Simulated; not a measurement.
InSb (zinc blende, space group No. 216), a = 6.519 Å, b = 6.519 Å, c = 6.519 Å, α = 90.00°, β = 90.00°, γ = 90.00°; the cell used has 2 atoms.

This is the PBEsol-relaxed structure.

Question: All from plane-wave PAW PBEsol, unless another level is named. Give the electronic character.

Answer: no gap, with almost no states at the Fermi level (zero-gap or semimetallic).

Question: Give the formation energy from the elements (no fitted shifts).

Answer: -0.077 eV/atom.

Question: Predict the HSE06 gap on the PBEsol cell.

Answer: 0.37 eV (a hybrid on a coarse mesh can open a false gap in a semimetal).

Question: Predict the gap with spin–orbit coupling.

Answer: none (metallic).

Space group F-43m (zinc blende). The cell was relaxed with PBEsol under the symmetry of its start. The measured gap is 0.26 eV (E0, Γ; static lattice; as given in arXiv:2302.06325), which this level misses. The references are the lowest solids computed at this level, not always the standard phases. Scalar-relativistic: spin–orbit coupling is off unless named, which matters more the heavier the elements.

Potentials: the earlier of the program's two PAW sets. The files were generated under PBE; for other functionals the program regenerates the frozen cores, and for LDA and PBEsol the local potential too.
